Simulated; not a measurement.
# Chalcopyrite CdSnP2

Computed with RPBE (PAW).

Run with plane-wave cutoff 520 eV, 8×8×8 k mesh, Fermi–Dirac smearing 0.01 eV, scalar-relativistic PAW data made under PBE.

Cell (relaxed at this level):

```cif
data_Cd2P4Sn2
_chemical_formula_sum 'Cd2 Sn2 P4'
_space_group_name_H-M_alt 'P 1'
_space_group_IT_number 1
_cell_length_a 7.29774
_cell_length_b 7.29774
_cell_length_c 7.29774
_cell_angle_alpha 131.060
_cell_angle_beta 131.060
_cell_angle_gamma 71.718
loop_
_space_group_symop_operation_xyz
  'x, y, z'
loop_
_atom_site_label
_atom_site_type_symbol
_atom_site_fract_x
_atom_site_fract_y
_atom_site_fract_z
_atom_site_occupancy
Cd1 Cd 0.00000 0.00000 0.00000 1
Cd2 Cd 0.75000 0.25000 0.50000 1
Sn1 Sn 0.50000 0.50000 0.00000 1
Sn2 Sn 0.25000 0.75000 0.50000 1
P1 P 0.87500 0.86694 0.49194 1
P2 P 0.13306 0.62500 0.00806 1
P3 P 0.37500 0.38306 0.50806 1
P4 P 0.61694 0.12500 0.99194 1
```

| Quantity | Result |
|---|---|
| bulk modulus | 51.5 GPa |
| band gap | 0.23 eV |
| pressure derivative B′ of the bulk modulus | 4.8 |

Measured, for comparison: band gap 1.17 eV (temperature not stated, not corrected to a static lattice, direct or pseudo-direct at Γ; as tabulated in Ghosh et al. (2024), arXiv:2401.16805).

Note: the relaxation could not lower the start's symmetry, so the cell can be a saddle point above a distorted one; the bulk modulus comes from volumes at which shape and atoms were relaxed.

Spin–orbit coupling is not included.

The computed numbers hold no vibrational or temperature effects.

The result took very roughly 21 core-minutes.

The program is an electronic-structure code.
